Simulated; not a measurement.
With HSE06 in a plane-wave PAW code, CaF$_{2}$ in the fluorite structure (Fm-3m) relaxes to a = 5.468 Å. Ca has 8 nearest neighbours from 2.37 Å (cubic); F has 4 nearest neighbours from 2.37 Å (tetrahedral).

It is gapped at this level: 9.34 eV (indirect). The valence maximum lies at X and the conduction minimum at Γ.

The bulk modulus is 83.3 GPa. Bader charges are Ca +1.72, F -0.86 e.

Measured, for comparison: gap (eV) 11.80 [indirect; temperature not stated; as given in E. Cadelano, G. Cappellini, The European Physical Journal B (2011), arXiv:1107.5962] against 9.34; a (Å) 5.466 [temperature not stated; as given in M. Råsander, M. A. Moram, The Journal of Chemical Physics (2015), arXiv:1505.02379] against 5.468; B₀ (GPa) 83.0 [temperature not stated; as given in On the Morphology of Group II Metal Fluoride Nanocrystals at Finite Temperature and Partial Pressure of HF, PMC6154342] against 83.3. The calculation is for a static lattice.

The HSE06 relaxation kept the symmetry of its start. The hybrid was solved on a coarse mesh, the path and, where they were found, the r²SCAN edge points; its band edges are the extreme levels among these.

Potentials: the earlier of the program's two PAW sets. The files were generated under PBE; for other functionals the program regenerates the frozen cores, and for LDA and PBEsol the local potential too.
